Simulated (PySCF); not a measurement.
**AlH3 (SMILES [H][Al]([H])[H]) at wB97X-V/6-31G**

Aim: the vertical singlet–triplet gap of AlH3 at wB97X-V/6-31G, from 2 runs. 

The calculation is run with PySCF 2.14.0.

8 further runs of the same task are left out: 8 set aside as unsound or not needed.

## (1) The structure to begin with

The species is AlH3 (4 atoms), meant as a singlet with charge 0. SMILES: `[H][Al]([H])[H]`. The shape comes from GFN2-xTB, which is rough for such elements, and wasn't checked as a minimum.

Bond lengths: Al1–H2 1.553 Å, Al1–H3 1.553 Å, Al1–H4 1.553 Å. Angles: H2–Al1–H3 120.0°, H2–Al1–H4 120.0°, H3–Al1–H4 120.0°.

## (2) A single-point energy at wB97X-V/6-31G

File run.py:

```python
# AlH3
from pyscf import gto, dft

mol = gto.Mole()
mol.atom = 'Al -0.000010 -0.000020 0.000020; H 1.552650 -0.030520 0.014610; H -0.749810 1.359840 -0.019120; H -0.802830 -1.329300 0.004480'
mol.spin = 0
mol.basis = '6-31g'
mol.verbose = 3
mol.max_memory = 1860
mol.build()

calc0 = dft.RKS(mol, xc='wb97x-v')
calc0.grids.level = 5
calc0.conv_tol = 1e-10
calc0.nlcgrids.level = 1
calc0.kernel()
if not calc0.converged:
    calc0 = calc0.newton().run(calc0.mo_coeff, calc0.mo_occ)

energy = calc0.e_tot
print('Final energy', energy)
```

Started as:

```sh
$ OMP_NUM_THREADS=1 python run.py
```

Standard output:

```text
converged SCF energy = -244.112104211198
Final energy -244.11210421119776
```

Wall time 8.4 s (1 thread of Arm Neoverse V1, shared host); peak memory 0.18 GiB.

## (3) The triplet, same level

File job.py:

```python
from pyscf import gto, dft

molecule = gto.Mole()
molecule.atom = [
    ('Al', (-0.000010, -0.000020, 0.000020)),
    ('H', (1.552650, -0.030520, 0.014610)),
    ('H', (-0.749810, 1.359840, -0.019120)),
    ('H', (-0.802830, -1.329300, 0.004480)),
]
molecule.verbose = 4
molecule.basis = '6-31g'
molecule.spin = 2
molecule.max_memory = 1860
molecule.build()

calc0 = dft.UKS(molecule)
calc0.xc = 'wb97x-v'
calc0.conv_tol = 1e-10
calc0.nlcgrids.level = 1
calc0.grids.level = 5
calc0.kernel()
if not calc0.converged:
    calc0 = calc0.newton().run(calc0.mo_coeff, calc0.mo_occ)

energy = calc0.e_tot
print('E = %.10f Eh' % energy)
```

Started as:

```sh
$ OMP_NUM_THREADS=1 python job.py
```

Standard output:

```text
PySCF version 2.14.0

[INPUT] num. atoms = 4
[INPUT] num. electrons = 16
[INPUT] charge = 0
[INPUT] spin (= nelec alpha-beta = 2S) = 2
[INPUT] symmetry False subgroup None
[INPUT] Mole.unit = angstrom
[INPUT] Symbol           X                Y                Z      unit          X                Y                Z       unit  Magmom
[INPUT]  1 Al    -0.000010000000  -0.000020000000   0.000020000000 AA   -0.000018897261  -0.000037794522   0.000037794522 Bohr   0.0
[INPUT]  2 H      1.552650000000  -0.030520000000   0.014610000000 AA    2.934083267306  -0.057674441322   0.027608898680 Bohr   0.0
[INPUT]  3 H     -0.749810000000   1.359840000000  -0.019120000000 AA   -1.416935545460   2.569725173229  -0.036131563502 Bohr   0.0
[INPUT]  4 H     -0.802830000000  -1.329300000000   0.004480000000 AA   -1.517128824585  -2.512012937384   0.008465973038 Bohr   0.0

nuclear repulsion = 13.8794596526858
number of shells = 13
number of NR pGTOs = 58
number of NR cGTOs = 19
basis = 6-31g
ecp = {}

******** <class 'pyscf.dft.uks.UKS'> ********
method = UKS
initial guess = minao
damping factor = 0
level_shift factor = 0
DIIS = <class 'pyscf.scf.diis.CDIIS'>
diis_start_cycle = 1
diis_space = 8
diis_damp = 0
SCF conv_tol = 1e-10
SCF conv_tol_grad = None
SCF max_cycles = 50
direct_scf = True
direct_scf_tol = 1e-13
number electrons alpha = 9  beta = 7
XC library pyscf.dft.libxc version 7.0.0
    S. Lehtola, C. Steigemann, M. J.T. Oliveira, and M. A.L. Marques.,  SoftwareX 7, 1–5 (2018)
XC functionals = wb97x-v
    N. Mardirossian and M. Head-Gordon.,  Phys. Chem. Chem. Phys. 16, 9904-9924 (2014)
radial grids:
    Treutler-Ahlrichs [JCP 102, 346 (1995); DOI:10.1063/1.469408] (M4) radial grids

[... 22 lines left out ...]
WARN: beta  nocc = 7  HOMO -0.343934229960695 >= LUMO -0.343926488045083
[... 1 line left out ...]
WARN: HOMO -0.0390315492971924 >= LUMO -0.343926488045083
[... 5 lines left out ...]
WARN: HOMO -0.229720846390367 >= LUMO -0.246471888070082
[... 70 lines left out ...]
converged SCF energy = -243.913248321087  <S^2> = 2.0196243  2S+1 = 3.0130545
E = -243.9132483211 Eh
```

Run time: 20 s. Hardware: 1 thread of Arm Neoverse V1, shared host; peak memory 0.19 GiB.

## (4) Results

Level: wB97X-V/6-31G.

| quantity | value |
| --- | --- |
| singlet: total energy | -244.11210 Eh |
| singlet: dipole moment | 0.00 D |
| singlet: HOMO energy | -11.11 eV |
| singlet: LUMO energy | 0.09 eV |
| singlet: HOMO–LUMO gap | 11.20 eV |
| triplet: total energy | -243.91325 Eh |
| triplet: dipole moment | 1.78 D |
| triplet: HOMO energy (highest over α and β) | -5.97 eV |
| triplet: LUMO energy (lowest over α and β) | -5.47 eV |
| triplet: ⟨S²⟩ | 2.020 |
| vertical energy of the triplet above the singlet | 5.411 eV |

In words: At this shape the triplet lies 5.41 eV (125 kcal/mol) above the singlet. Mulliken charges (singlet) run from -0.20 on H2 to +0.60 on Al1; they depend strongly on the basis. Mulliken charges (triplet) run from -0.12 on H4 to +0.06 on Al1; they depend strongly on the basis.
